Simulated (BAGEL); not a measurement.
**O3 (SMILES O=[O+][O-]): HF/def2-TZVPP (density fitting with qzvpp-jkfit)**

Aim: the energy change on altering one bond length of O3 at HF/def2-TZVPP (density fitting with qzvpp-jkfit), from 2 runs. 

The results are computed with BAGEL 1.2.2.

9 further runs of the same task are left out: 3 that didn't finish, 6 set aside as unsound or not needed.

**The experiment to reproduce.**

From NIST CCCBDB, for the gas: dipole moment 0.53 D.

How close the calculation comes is told below.

### 1 The structure to begin with

O3: 3 atoms, total charge 0, spin state singlet. As SMILES, `O=[O+][O-]`. The shape is that of a PBE0-D4/def2-TZVP optimisation.

Bond lengths: O1–O2 1.238 Å, O2–O3 1.238 Å. Angles: O1–O2–O3 118.4°.

### 2 The energy at HF/def2-TZVPP (density fitting with qzvpp-jkfit)

input.json reads:

```json
{ "bagel" : [

{
  "title" : "molecule",
  "basis" : "tzvpp",
  "df_basis" : "qzvpp-jkfit",
  "angstrom" : true,
  "geometry" : [
    { "atom" : "O", "xyz" : [    0.848700,   -0.535900,    0.409500 ] },
    { "atom" : "O", "xyz" : [   -0.228900,   -0.317600,   -0.159400 ] },
    { "atom" : "O", "xyz" : [   -0.619800,    0.853500,   -0.250100 ] }
  ]
},
{ "title" : "hf" },
{ "title" : "print", "file" : "orbitals.molden", "orbitals" : true }

]}
```

On the command line:

```console
$ BAGEL_NUM_THREADS=1 BAGEL input.json > input.out
```

Log:

```text
* using 1 threads per process

  ===============================================================
  ===============================================================

  *** Geometry ***

  { "atom" : "O", "xyz" : [      1.603811,     -1.012704,      0.773843 ] },
  { "atom" : "O", "xyz" : [     -0.432558,     -0.600177,     -0.301222 ] },
  { "atom" : "O", "xyz" : [     -1.171252,      1.612881,     -0.472621 ] },

  Number of auxiliary basis functions:      231

  Since a DF basis is specified, we compute 2- and 3-index integrals:
    o Being stored without compression. Storage requirement is 0.016 GB

  Number of basis functions:       93
  Number of electrons      :       24

    * METHOD: MOLECULE                             0.08

  *** RHF ***

  === Nuclear Repulsion ===
    70.6416483284

      * DIIS with orbital gradients will be used.

  === RHF iteration (tzvpp) ===
      0       -224.23272610          0.02110874           0.02
      1       -224.28315645          0.01797201           0.02
      2       -224.35995537          0.00215348           0.02
      3       -224.36222981          0.00063474           0.03
      4       -224.36256846          0.00022607           0.03
      5       -224.36262911          0.00010582           0.03
      6       -224.36264183          0.00003522           0.03
      7       -224.36264328          0.00001001           0.03
      8       -224.36264339          0.00000505           0.03
      9       -224.36264340          0.00000191           0.03
     10       -224.36264340          0.00000065           0.03
     11       -224.36264340          0.00000044           0.03
     12       -224.36264340          0.00000013           0.03
     13       -224.36264340          0.00000004           0.03
     14       -224.36264340          0.00000002           0.03
     15       -224.36264340          0.00000001           0.03
    * SCF iteration converged.

    * Permanent dipole moment:
           (    0.181310,     0.251530,     0.126256) a.u.

    * METHOD: HF                                   0.48

    * METHOD: PRINT                                0.03

  ===============================================================
```

Wall time 0.95 s (1 thread of Intel Xeon Platinum 8488C (Sapphire Rapids), shared host); peak memory 0.079 GiB.

### 3 The distorted shape

input.json reads:

```json
{ "bagel" : [

{
  "title" : "molecule",
  "basis" : "tzvpp",
  "df_basis" : "qzvpp-jkfit",
  "angstrom" : "true",
  "geometry" : [
    { "atom" : "O", "xyz" : [    1.317788,   -1.941243,    0.518342 ] },
    { "atom" : "O", "xyz" : [    0.240188,   -1.722943,   -0.050558 ] },
    { "atom" : "O", "xyz" : [   -0.619800,    0.853500,   -0.250100 ] }
  ]
},
{ "title" : "hf" },
{ "title" : "print", "file" : "orbitals.molden", "orbitals" : "true" }

]}
```

On the command line:

```console
$ BAGEL_NUM_THREADS=1 BAGEL input.json > input.out
```

Log:

```text
* using 1 threads per process

  ===============================================================
  ===============================================================

  *** Geometry ***

  { "atom" : "O", "xyz" : [      2.490258,     -3.668418,      0.979524 ] },
  { "atom" : "O", "xyz" : [      0.453890,     -3.255890,     -0.095541 ] },
  { "atom" : "O", "xyz" : [     -1.171252,      1.612881,     -0.472621 ] },

  Number of auxiliary basis functions:      231

  Since a DF basis is specified, we compute 2- and 3-index integrals:
    o Being stored without compression. Storage requirement is 0.016 GB

  Number of basis functions:       93
  Number of electrons      :       24

    * METHOD: MOLECULE                             0.13

  *** RHF ***

  === Nuclear Repulsion ===
    49.5067810838

      * DIIS with orbital gradients will be used.

  === RHF iteration (tzvpp) ===
      0       -222.65171220          0.03707024           0.02
      1       -213.65921923          0.08806090           0.03
      2       -223.92742514          0.01028926           0.03
      3       -223.98527356          0.01421888           0.03
      4       -223.98840557          0.01411182           0.03
      5       -224.19354446          0.00714850           0.03
      6       -224.26071834          0.00451231           0.03
      7       -224.27920944          0.00079296           0.03
      8       -224.28004872          0.00013169           0.03
      9       -224.28006299          0.00004332           0.03
     10       -224.28006458          0.00002055           0.03
     11       -224.28006487          0.00000982           0.03
     12       -224.28006498          0.00000659           0.03
     13       -224.28006504          0.00000540           0.03
     14       -224.28006510          0.00000487           0.03
     15       -224.28006518          0.00000467           0.03
     16       -224.28006525          0.00000461           0.03
     17       -224.28006542          0.00000450           0.03
     18       -224.28006584          0.00000428           0.02
     19       -224.28006682          0.00000366           0.02
     20       -224.28006785          0.00000260           0.02
     21       -224.28006850          0.00000154           0.03
     22       -224.28006860          0.00000070           0.03
     23       -224.28006863          0.00000033           0.03
     24       -224.28006863          0.00000018           0.03
     25       -224.28006863          0.00000008           0.02
     26       -224.28006863          0.00000005           0.03
     27       -224.28006863          0.00000003           0.02
     28       -224.28006863          0.00000001           0.02
     29       -224.28006863          0.00000000           0.02
    * SCF iteration converged.

    * Permanent dipole moment:
           (   -0.051141,     0.061001,    -0.021634) a.u.

    * METHOD: HF                                   0.86

    * METHOD: PRINT                                0.02

  ===============================================================
```

Run time: 1.4 s. Hardware: 1 thread of Intel Xeon Platinum 8488C (Sapphire Rapids), shared host; peak memory 0.079 GiB.

### 4 Results

At HF/def2-TZVPP (density fitting with qzvpp-jkfit):

```
                                                         quantity          value
                                        first shape: total energy  -224.36264 Eh
                                       first shape: dipole moment         0.85 D
                                         first shape: HOMO energy      -13.36 eV
                                         first shape: LUMO energy       -0.75 eV
                                       first shape: HOMO–LUMO gap       12.60 eV
                                    distorted shape: total energy  -224.28007 Eh
                                   distorted shape: dipole moment         0.21 D
                                     distorted shape: HOMO energy      -13.43 eV
                                     distorted shape: LUMO energy       -0.07 eV
                                   distorted shape: HOMO–LUMO gap       13.35 eV
energy change with the O2–O3 bond stretched from 1.238 to 2.724 Å       2.247 eV
```

With the O2–O3 bond stretched from 1.238 to 2.724 Å the energy rises by 2.25 eV (52 kcal/mol). The first shape isn't relaxed at this level, so the change isn't measured from a minimum. A restricted reference can't describe the breaking bond well at this length. The measured dipole moment is 0.53 D (NIST CCCBDB); the computed value is 0.32 D (61 %) too high.
